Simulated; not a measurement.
# C₃H₅N: one molecule under many settings

How do the results and run time of C₃H₅N respond when the settings are drawn wide?

Program: an electronic-structure code, Gaussian basis. Level of theory: the settings change from run to run. These are calculated values, not measurements.

## 1. The relaxed structure

The structure was relaxed beforehand with PBE0-D4 in a triple-zeta def2 set.

SMILES `NC1C=C1`, 9 atoms, charge 0, spin multiplicity 1.

Atoms are counted from 1 here; the program's logs count them from 0.

Bond lengths: N1–C2 1.440 Å, N1–H5 1.013 Å, N1–H6 1.013 Å, C2–C3 1.495 Å, C2–C4 1.479 Å, C2–H7 1.090 Å, C3–C4 1.297 Å, C3–H8 1.079 Å, C4–H9 1.079 Å. Angles: C2–N1–H5 111.0°, C2–N1–H6 110.5°, H5–N1–H6 107.8°, N1–C2–C3 123.5°, N1–C2–C4 120.2°, N1–C2–H7 110.6°, C3–C2–C4 51.7°, C3–C2–H7 119.8°, C4–C2–H7 119.6°, C2–C3–C4 63.5°, C2–C3–H8 148.0°, C4–C3–H8 148.3°, C2–C4–C3 64.8°, C2–C4–H9 146.3°, C3–C4–H9 148.7°.

## 2. wB97M-V/def2-SVPD

This run has charge -1, multiplicity 2.

Contents of in.yaml:

```yaml
crystal:
  periodic: [false, false, false]
  atoms:
    - {symbol: N, position_ang: [-0.225668, 1.288804, -0.575677]}
    - {symbol: C, position_ang: [0.496770, 0.102829, -0.193413]}
    - {symbol: C, position_ang: [-0.164140, -1.202160, 0.115746]}
    - {symbol: C, position_ang: [0.263458, -0.515532, 1.129861]}
    - {symbol: H, position_ang: [-0.244909, 1.393170, -1.582985]}
    - {symbol: H, position_ang: [-1.184138, 1.240025, -0.251314]}
    - {symbol: H, position_ang: [1.503920, 0.115163, -0.611274]}
    - {symbol: H, position_ang: [-0.695070, -2.068036, -0.247915]}
    - {symbol: H, position_ang: [0.338277, -0.400663, 2.199973]}
basis:
  gaussian: {orbitals: def2-SVPD}
total_charge: -1
magnetization: {spin_polarized: true, initial_magnetization: 1}
hamiltonian: {xc: {name: wB97M-V}}
output: {forces: true}
```

Launch:

```bash
dft run in.yaml --threads 2 --pin off --events-out ev --progress --plain --max-ram 4352MiB
```

What it wrote, cut to the lines that bear on the results:

```text
Functional definition: wB97M-V
  name "wB97M-V"
  cite "Mardirossian & Head-Gordon, J. Chem. Phys. 144, 214110 (2016) doi:10.1063/1.4952647"
  cite "Becke, J. Chem. Phys. 107, 8554 (1997) doi:10.1063/1.475007"
  cite "Vydrov & Van Voorhis, J. Chem. Phys. 133, 244103 (2010) doi:10.1063/1.3521275"
  # Of w^i u^j: cxij and so on, Table III.
[...]
  gx(w, u) = 1 - cx + cx01*u + cx10*w
  gss(w, u) = css00 + css04*u^4 + css10*w + css20*w^2 + css43*w^4*u^3
  gos(w, u) = cos00 + cos10*w + (cos20 + cos21*u)*w^2 + (cos60 + cos61*u)*w^6
[...]
      + integral(e_c_pw_mod_opposite_spin*gos(b97_w_opposite, b97_u_opposite)) + vv10(b, c)
1002 factors; their error is unknown
398 factors; integrals over basis functions are off by at most 4.5e-6 eV
[...]
mean field -4672.24902919 eV, -171.7019848586 hartree, gradient 1.4e-6 eV, S^2 0.753326; 6 other end points of the search recorded, 0 dependent functions left out
[...]
reference -4672.24907879 eV, -171.7019866814 hartree; 16, 15 occupied and 104, 105 virtual orbitals, 1002 factors
Total energy: -4672.24907879 eV, -171.7019866814 hartree
Atom 0 at    -0.225668     1.288804    -0.575677 Å, force    -0.051743     1.186441    -0.209584 eV/Å
Atom 1 at     0.496770     0.102829    -0.193413 Å, force    -0.087954    -1.051598     0.831417 eV/Å
Atom 2 at    -0.164140    -1.202160     0.115746 Å, force    -1.815736    -2.970033    -4.358069 eV/Å
Atom 3 at     0.263458    -0.515532     1.129861 Å, force     1.742295     2.948796     4.284433 eV/Å
Atom 4 at    -0.244909     1.393170    -1.582985 Å, force    -0.134123    -0.083757    -0.339494 eV/Å
Atom 5 at    -1.184138     1.240025    -0.251314 Å, force    -0.120427    -0.234201     0.135525 eV/Å
Atom 6 at     1.503920     0.115163    -0.611274 Å, force     0.435278     0.124798    -0.258959 eV/Å
Atom 7 at    -0.695070    -2.068036    -0.247915 Å, force    -0.119453    -0.118369    -0.325745 eV/Å
Atom 8 at     0.338277    -0.400663     2.199973 Å, force     0.151861     0.197923     0.240476 eV/Å
Dipole moment:    -0.243120     0.390571    -0.380791 e Å
```

Wall time 54 s (2 threads of Arm Neoverse V1, shared host); peak memory 0.52 GiB.

Largest force 5.578 eV/Å, ⟨S²⟩ 0.753.

## 3. wB97X-V/6-31G

This run has relativity set to scalar, the search for lower states set to light.

in.yaml: that of step 2 with these lines changed.

```diff
@@ -13,6 +13,5 @@
 basis:
-  gaussian: {orbitals: def2-SVPD}
-total_charge: -1
-magnetization: {spin_polarized: true, initial_magnetization: 1}
-hamiltonian: {xc: {name: wB97M-V}}
+  gaussian: {orbitals: 6-31G}
+hamiltonian: {xc: {name: wB97X-V}, pseudopotentials: {relativity: scalar}}
+scf: {lower_state_search: light}
 output: {forces: true}
```

Launched as before.

What it wrote:

```text
Functional definition: wB97X-V
  name "wB97X-V"
  cite "Mardirossian & Head-Gordon, Phys. Chem. Chem. Phys. 16, 9904 (2014) doi:10.1039/C3CP54374A"
  cite "Becke, J. Chem. Phys. 107, 8554 (1997) doi:10.1063/1.475007"
  cite "Vydrov & Van Voorhis, J. Chem. Phys. 133, 244103 (2010) doi:10.1063/1.3521275"
  parameter omega = 0.3/bohr
  parameter cx = 0.167
  parameter cx1 = 0.603
  parameter cx2 = 1.194
  parameter css0 = 0.556
  parameter css1 = -0.257
  parameter cos0 = 1.219
  parameter cos1 = -1.850
  parameter b = 6.0
  parameter c = 0.01
  exchange = spin_sum(e_x_unif_sr(omega)*poly(b97_u_x, 1 - cx, cx1, cx2)) + cx*exact_x_sr(omega) + exact_x_lr(omega)
  correlation = spin_sum(e_c_pw_same_spin*poly(b97_u_same, css0, css1))
      + integral(e_c_pw_opposite_spin*poly(b97_u_opposite, cos0, cos1)) + vv10(b, c)
673 factors; integrals over basis functions are off by at most 2.2e-4 eV
220 factors; integrals over basis functions are off by at most 4.4e-6 eV
mean field evaluation 1: about -4675.5670 eV, gradient 3.5e1 eV
mean field evaluation 2: about -4676.9025 eV, gradient 2.6e1 eV
mean field evaluation 4: about -4678.3212 eV, gradient 1.0e0 eV
mean field evaluation 8: about -4678.3123 eV, gradient 1.3e-2 eV
mean field -4678.31226289 eV, -171.9248045873 hartree, gradient 8.1e-5 eV, S^2 0.000000; 0 other end points of the search recorded, 0 dependent functions left out
the calculation of the forces begins
reference -4678.31226182 eV, -171.9248045478 hartree; 15, 15 occupied and 31, 31 virtual orbitals, 673 factors
Total energy: -4678.31226182 eV, -171.9248045478 hartree
Relativity: scalar
Atom 0 at    -0.225668     1.288804    -0.575677 Å, force    -0.440289    -0.092124    -0.388967 eV/Å
Atom 1 at     0.496770     0.102829    -0.193413 Å, force     0.963912     0.471621    -0.391949 eV/Å
Atom 2 at    -0.164140    -1.202160     0.115746 Å, force    -0.751232    -1.243252    -0.710704 eV/Å
Atom 3 at     0.263458    -0.515532     1.129861 Å, force     0.187320     0.263244     1.523696 eV/Å
Atom 4 at    -0.244909     1.393170    -1.582985 Å, force     0.164330     0.294671    -0.258487 eV/Å
Atom 5 at    -1.184138     1.240025    -0.251314 Å, force    -0.229342     0.255744     0.300434 eV/Å
Atom 6 at     1.503920     0.115163    -0.611274 Å, force     0.009926     0.023454    -0.009259 eV/Å
Atom 7 at    -0.695070    -2.068036    -0.247915 Å, force     0.052496     0.038373     0.017773 eV/Å
Atom 8 at     0.338277    -0.400663     2.199973 Å, force     0.042880    -0.011731    -0.082537 eV/Å
Dipole moment:    -0.225728    -0.292548    -0.109014 e Å
```

Wall time 3.3 s (2 threads of Arm Neoverse V1, shared host).

Largest force 1.617 eV/Å, dipole 1.85 D.

## 4. r2SCAN0/6-31++G**

This run has D3(BJ) dispersion.

in.yaml: that of step 3 with these lines changed.

```diff
@@ -13,5 +13,4 @@
 basis:
-  gaussian: {orbitals: 6-31G}
-hamiltonian: {xc: {name: wB97X-V}, pseudopotentials: {relativity: scalar}}
-scf: {lower_state_search: light}
+  gaussian: {orbitals: "6-31++G**"}
+hamiltonian: {xc: {name: r2SCAN0}, dispersion: d3bj}
 output: {forces: true}
```

The command is unchanged.

What it wrote, cut to the lines that bear on the results:

```text
Warning: the engine holds no damping parameters fitted to this dispersion correction and functional, so the run takes those fitted to r2scan0 beside the three-body term, which d3bj leaves out (hamiltonian.dispersion, under Limitations)
Functional definition: r2SCAN0
  name "r2SCAN0"
  cite "Bursch, Neugebauer, Ehlert & Grimme, J. Chem. Phys. 156, 134105 (2022) doi:10.1063/5.0086040"
  cite "Furness, Kaplan, Ning, Perdew & Sun, J. Phys. Chem. Lett. 11, 8208 (2020) doi:10.1021/acs.jpclett.0c02405"
  cite "Furness, Kaplan, Ning, Perdew & Sun, J. Phys. Chem. Lett. 11, 9248 (2020) doi:10.1021/acs.jpclett.0c03077"
  parent r2scan
[...]
969 factors; integrals over basis functions are off by at most 1.5e-3 eV
[...]
mean field -4676.59512451 eV, -171.8617009157 hartree, gradient 5.9e-6 eV, S^2 0.000000; 0 other end points of the search recorded, 0 dependent functions left out
[...]
reference -4676.59515215 eV, -171.8617019313 hartree; 15, 15 occupied and 91, 91 virtual orbitals, 969 factors
Total energy: -4676.63972574 eV, -171.8633399808 hartree
Atom 0 at    -0.225668     1.288804    -0.575677 Å, force    -0.130467    -0.007623    -0.094809 eV/Å
Atom 1 at     0.496770     0.102829    -0.193413 Å, force     0.119943    -0.023702    -0.021024 eV/Å
Atom 2 at    -0.164140    -1.202160     0.115746 Å, force    -0.125688    -0.194000    -0.184109 eV/Å
Atom 3 at     0.263458    -0.515532     1.129861 Å, force     0.058237     0.114482     0.258971 eV/Å
Atom 4 at    -0.244909     1.393170    -1.582985 Å, force     0.006527     0.001682     0.104552 eV/Å
Atom 5 at    -1.184138     1.240025    -0.251314 Å, force     0.100284     0.027489    -0.024279 eV/Å
Atom 6 at     1.503920     0.115163    -0.611274 Å, force    -0.065049     0.025781     0.016748 eV/Å
Atom 7 at    -0.695070    -2.068036    -0.247915 Å, force     0.032514     0.052425     0.010939 eV/Å
Atom 8 at     0.338277    -0.400663     2.199973 Å, force     0.003699     0.003467    -0.066989 eV/Å
Dipole moment:    -0.184793    -0.256513    -0.093046 e Å
```

Run time: 3.2 s. Hardware: 2 threads of Arm Neoverse V1, shared host.

Largest force 0.296 eV/Å, dipole 1.58 D.

## 5. revPBE/def2-mTZVP

Set apart from the defaults: charge +1, multiplicity 2, restricted open-shell orbitals, D4 dispersion.

in.yaml: that of step 4 with these lines changed.

```diff
@@ -13,4 +13,6 @@
 basis:
-  gaussian: {orbitals: "6-31++G**"}
-hamiltonian: {xc: {name: r2SCAN0}, dispersion: d3bj}
+  gaussian: {orbitals: def2-mTZVP}
+total_charge: 1
+magnetization: {spin_polarized: false, initial_magnetization: 1}
+hamiltonian: {xc: {name: revPBE}, dispersion: d4}
 output: {forces: true}
```

The command is unchanged.

What it wrote, cut to the lines that bear on the results:

```text
Functional definition: revPBE
  name "revPBE"
  cite "Zhang & Yang, Phys. Rev. Lett. 80, 890 (1998) doi:10.1103/PhysRevLett.80.890"
  cite "Perdew, Burke & Ernzerhof, Phys. Rev. Lett. 77, 3865 (1996) doi:10.1103/PhysRevLett.77.3865"
[...]
910 factors; their error is unknown
[...]
mean field -4671.15465622 eV, -171.6617673937 hartree, gradient 3.7e-5 eV, S^2 0.750000; 4 other end points of the search recorded, 0 dependent functions left out
[...]
reference -4671.15470011 eV, -171.6617690066 hartree; 15, 14 occupied and 76, 77 virtual orbitals, 910 factors
Total energy: -4671.57162219 eV, -171.6770906106 hartree
Atom 0 at    -0.225668     1.288804    -0.575677 Å, force    -0.325650    -2.827071    -0.282039 eV/Å
Atom 1 at     0.496770     0.102829    -0.193413 Å, force     1.900081     2.878885    -0.930796 eV/Å
Atom 2 at    -0.164140    -1.202160     0.115746 Å, force    -0.795463    -0.713006     1.827227 eV/Å
Atom 3 at     0.263458    -0.515532     1.129861 Å, force    -1.010792    -1.205967     0.090884 eV/Å
Atom 4 at    -0.244909     1.393170    -1.582985 Å, force     0.513023     1.046980    -0.810119 eV/Å
Atom 5 at    -1.184138     1.240025    -0.251314 Å, force    -0.777129     0.581743     0.628848 eV/Å
Atom 6 at     1.503920     0.115163    -0.611274 Å, force     0.162591     0.121068    -0.177741 eV/Å
Atom 7 at    -0.695070    -2.068036    -0.247915 Å, force    -0.190617    -0.061147    -0.653214 eV/Å
Atom 8 at     0.338277    -0.400663     2.199973 Å, force     0.523956     0.178516     0.306948 eV/Å
Dipole moment:    -0.263123     0.114281    -0.221922 e Å
```

Run time: 3.2 s. Hardware: 2 threads of Arm Neoverse V1, shared host.

Largest force 3.573 eV/Å.

[end of part 1 of 2]
